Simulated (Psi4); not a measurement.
# CHCl3 (chloroform) at TPSS/6-311+G(d,p)

Aim: the energy change on altering one bond length of CHCl3 (chloroform) at TPSS/6-311+G**, from 2 runs. 

The results are computed with Psi4 1.11.

**What was measured.**

From NIST CCCBDB, for the gas: dipole moment 1.01 D.

The results are compared with them further down.

## 1. The system as given

CHCl3: 5 atoms, total charge 0, spin state singlet. As SMILES, `ClC(Cl)Cl`. Geometry: relaxed at PBE0-D4/def2-TZVP.

Bond lengths: Cl1–C2 1.759 Å, C2–Cl3 1.759 Å, C2–Cl4 1.759 Å, C2–H5 1.085 Å. Angles: Cl1–C2–Cl3 111.2°, Cl1–C2–Cl4 111.2°, Cl3–C2–Cl4 111.1°, Cl1–C2–H5 107.7°, Cl3–C2–H5 107.7°, Cl4–C2–H5 107.7°.

## 2. Energy and forces at TPSS/6-311+G(d,p)

File input.in:

```
memory 2200 MB

molecule m {
  Cl    -0.671480     0.393200     1.545220
  C      0.050100     0.086910    -0.029470
  Cl     1.233860    -1.211460     0.056410
  Cl    -1.182490    -0.256800    -1.236530
  H      0.570000     0.988150    -0.335650
  units angstrom
  symmetry c1
  no_reorient
  no_com
}

set reference rks
set puream true
set e_convergence 1e-09
set d_convergence 1e-08
set scf_type pk
set dft_radial_points 99
set dft_spherical_points 590

energy_value, wavefunction = gradient("tpss/6-311+G**", return_wfn=True)
oeprop(wavefunction, "DIPOLE", "WIBERG_LOWDIN_INDICES", "LOWDIN_CHARGES")
print_variables()
```

Launch:

```bash
$ psi4 -n 1 input.in input.out
```

input.out:

```text
[...]
  Running in c1 symmetry.
[...]
  Nuclear repulsion =  264.654464523761646
[...]
  Multiplicity = 1
[...]
  Nalpha       = 29
  Nbeta        = 29
[...]
    Number of basis functions: 118
[...]
   @RKS iter   1: -1419.28670315372437    1.52177e-01   4.38918e-03 DIIS/ADIIS
[...]
   @RKS iter  10: -1419.40419326064057   -1.40972e-11   9.54682e-09 DIIS
[...]
    Orbital Energies [Eh]
    ---------------------
    Doubly Occupied:
       1A   -101.040215     2A   -101.040202     3A   -101.040199
       4A    -10.172329     5A     -9.277658     6A     -9.277646
       7A     -9.277625     8A     -7.060822     9A     -7.060808
      10A     -7.060806    11A     -7.048262    12A     -7.048248
      13A     -7.048246    14A     -7.048128    15A     -7.048113
      16A     -7.048111    17A     -0.898354    18A     -0.793567
      19A     -0.793551    20A     -0.613225    21A     -0.481545
      22A     -0.450663    23A     -0.450656    24A     -0.327463
      25A     -0.327462    26A     -0.300266    27A     -0.300259
      28A     -0.297034    29A     -0.281452
[...]
  @RKS Final Energy: -1419.40419326064057
   => Energetics <=
    Nuclear Repulsion Energy =            264.6544645237616464
    One-Electron Energy =               -2484.6376096234203033
    Two-Electron Energy =                 891.1651400285438740
    DFT Exchange-Correlation Energy =     -90.5861881895259557
    Empirical Dispersion Energy =           0.0000000000000000
    VV10 Nonlocal Energy =                  0.0000000000000000
    Total Energy =                      -1419.4041932606405680
[...]
  -Total Gradient:
     Atom            X                  Y                   Z
    ------   -----------------  -----------------  -----------------
       1        0.005997865476    -0.004005535171    -0.014177598338
       2       -0.004588898017    -0.007923230214     0.002720637244
       3       -0.011618679331     0.010836676749    -0.000396085553
       4        0.010722133102     0.002005839250     0.011554807129
       5       -0.000518645497    -0.000906807095     0.000300342345
[...]
 Multipole Moments:
 ------------------------------------------------------------------------------------
     Multipole            Electronic (a.u.)      Nuclear  (a.u.)        Total (a.u.)
 ------------------------------------------------------------------------------------
 L = 1.  Multiply by 2.5417464519 to convert [e a0] to [Debye]
 Dipole X            :         18.4950788          -18.2760516            0.2190272
 Dipole Y            :         32.0638205          -31.6839230            0.3798975
 Dipole Z            :        -10.8893983           10.7605352           -0.1288631
 Magnitude           :                                                    0.4570566
[...]
```

It took 30 s on 1 thread of AMD EPYC 9R45 (Zen 5), shared host; peak memory 0.69 GiB.

## 3. The distorted shape, same level

File input.json:

```json
{
 "schema_name": "qcschema_input",
 "schema_version": 1,
 "molecule": {
  "schema_name": "qcschema_molecule",
  "schema_version": 2,
  "symbols": ["Cl", "C", "Cl", "Cl", "H"],
  "geometry": [0.59453618, 1.26266586, 4.74489443, 1.95812476, 0.68386165, 1.7691616, 4.19510696, -1.76970206, 1.93145128, -2.23458225, -0.48528167, -2.33670304, 2.94059337, 2.38695842, 1.19056525],
  "molecular_charge": 0,
  "molecular_multiplicity": 1,
  "fix_symmetry": "c1",
  "fix_com": true,
  "fix_orientation": true
 },
 "driver": "gradient",
 "model": {
  "method": "tpss",
  "basis": "6-311+G**"
 },
 "keywords": {
  "puream": true,
  "e_convergence": 1e-09,
  "d_convergence": 1e-08,
  "scf_type": "pk",
  "dft_radial_points": 99,
  "dft_spherical_points": 590
 }
}
```

Launch:

```bash
$ psi4 --qcschema input.json -n 1 --memory 2200MB
```

stdout:

```text
[...]
  Running in c1 symmetry.
[...]
  Nuclear repulsion =  218.107461496193565
[...]
  Multiplicity = 1
[...]
  Nalpha       = 29
  Nbeta        = 29
[...]
    Number of basis functions: 118
[...]
   @RKS iter   1: -1419.06930394257188   -6.47778e-02   5.09644e-03 ADIIS/DIIS
[...]
   @RKS iter  19: -1419.30392303077087   -8.18545e-11   8.21216e-09 DIIS
[...]
    Orbital Energies [Eh]
    ---------------------
    Doubly Occupied:
       1A   -101.092772     2A   -101.092757     3A   -100.979156
       4A    -10.195135     5A     -9.328058     6A     -9.328035
       7A     -9.211855     8A     -7.110708     9A     -7.110692
      10A     -7.100529    11A     -7.100513    12A     -7.097818
      13A     -7.097802    14A     -6.995241    15A     -6.983166
      16A     -6.983153    17A     -0.905081    18A     -0.831927
      19A     -0.692136    20A     -0.647535    21A     -0.492767
      22A     -0.471547    23A     -0.413035    24A     -0.350442
      25A     -0.346619    26A     -0.331568    27A     -0.272576
      28A     -0.243564    29A     -0.243464
[...]
  @RKS Final Energy: -1419.30392303077087
   => Energetics <=
    Nuclear Repulsion Energy =            218.1074614961935652
    One-Electron Energy =               -2391.2014755737982341
    Two-Electron Energy =                 844.1760836218087434
    DFT Exchange-Correlation Energy =     -90.3859925749747788
    Empirical Dispersion Energy =           0.0000000000000000
    VV10 Nonlocal Energy =                  0.0000000000000000
    Total Energy =                      -1419.3039230307708749
[...]
 Multipole Moments:
 ------------------------------------------------------------------------------------
     Multipole            Electronic (a.u.)      Nuclear  (a.u.)        Total (a.u.)
 ------------------------------------------------------------------------------------
 L = 1.  Multiply by 2.5417464519 to convert [e a0] to [Debye]
 Dipole X            :        -56.5790607           58.1253771            1.5463164
 Dipole Y            :         10.8955631          -10.3792755            0.5162876
 Dipole Z            :        -84.1566670           85.5794602            1.4227933
 Magnitude           :                                                    2.1637902
[...]
  -Total Gradient:
     Atom            X                  Y                   Z
    ------   -----------------  -----------------  -----------------
       1        0.007404837432     0.003624999195     0.020804139991
       2       -0.018101289186     0.010743663549    -0.034700609129
       3        0.017680776803    -0.005028397626     0.012781674795
       4       -0.019123870441    -0.005662621110    -0.018372788732
       5        0.012135349222    -0.003681350750     0.019486178580
[...]
```

The result, in JSON:

```text
{
 "driver": "gradient",
 "model": {
  "method": "tpss",
  "basis": "6-311+G**"
 },
 "success": true,
 "return_result": [0.007404837432234759, 0.003624999194861138, 0.020804139991484866, -0.018101289185724123, 0.010743663548766602, -0.034700609129367954, 0.01768077680310126, -0.005028397625570807, 0.01278167479520513, -0.019123870441012665, -0.005662621110213638, -0.018372788732053835, 0.012135349221745279, -0.003681350749557527, 0.019486178580054136],
 "properties": {
  "calcinfo_nbasis": 118,
  "calcinfo_nmo": 118,
  "calcinfo_nalpha": 29,
  "calcinfo_nbeta": 29,
  "calcinfo_natom": 5,
  "nuclear_repulsion_energy": 218.10746149619357,
  "return_energy": -1419.3039230307709,
  "return_gradient": [0.007404837432234759, 0.003624999194861138, 0.020804139991484866, -0.018101289185724123, 0.010743663548766602, -0.034700609129367954, 0.01768077680310126, -0.005028397625570807, 0.01278167479520513, -0.019123870441012665, -0.005662621110213638, -0.018372788732053835, 0.012135349221745279, -0.003681350749557527, 0.019486178580054136],
  "scf_one_electron_energy": -2391.2014755737982,
  "scf_two_electron_energy": 844.1760836218087,
  "scf_xc_energy": -90.38599257497478,
  "scf_dipole_moment": [1.5463163998051215, 0.5162876207624638, 1.4227932622718669],
  "scf_total_energy": -1419.3039230307709,
  "scf_total_gradient": [0.007404837432234759, 0.003624999194861138, 0.020804139991484866, -0.018101289185724123, 0.010743663548766602, -0.034700609129367954, 0.01768077680310126, -0.005028397625570807, 0.01278167479520513, -0.019123870441012665, -0.005662621110213638, -0.018372788732053835, 0.012135349221745279, -0.003681350749557527, 0.019486178580054136],
  "scf_iterations": 19
 }
}
```

Run time: 48 s. Hardware: 1 thread of AMD EPYC 9R45 (Zen 5), shared host; peak memory 0.68 GiB.

## 4. Results

At TPSS/6-311+G**:

| quantity | value |
| --- | --- |
| first shape: total energy | -1419.40419 Eh |
| first shape: dipole moment | 1.16 D |
| first shape: HOMO energy | -7.66 eV |
| first shape: LUMO energy | -1.91 eV |
| first shape: HOMO–LUMO gap | 5.75 eV |
| first shape: largest force on an atom | 0.818 eV/Å |
| distorted shape: total energy | -1419.30392 Eh |
| distorted shape: dipole moment | 5.50 D |
| distorted shape: HOMO energy | -6.62 eV |
| distorted shape: LUMO energy | -6.25 eV |
| distorted shape: HOMO–LUMO gap | 0.37 eV |
| distorted shape: largest force on an atom | 2.087 eV/Å |
| energy change with the C2–Cl4 bond stretched from 1.759 to 3.166 Å | 2.728 eV |

In words: One bond (distorted shape) is far stretched, which a spin-restricted single reference describes badly; a broken-symmetry solution may lie lower. With the C2–Cl4 bond stretched from 1.759 to 3.166 Å the energy rises by 2.73 eV (263 kJ/mol). The first shape isn't relaxed at this level, so the change isn't measured from a minimum. A restricted reference can't describe the breaking bond well at this length. The largest force (first shape) is 0.82 eV/Å: the shape isn't a stationary point for this species at this level. Experiment gives 1.01 D for the dipole moment (NIST CCCBDB), so the computed value is 0.15 D (15 %) too high.
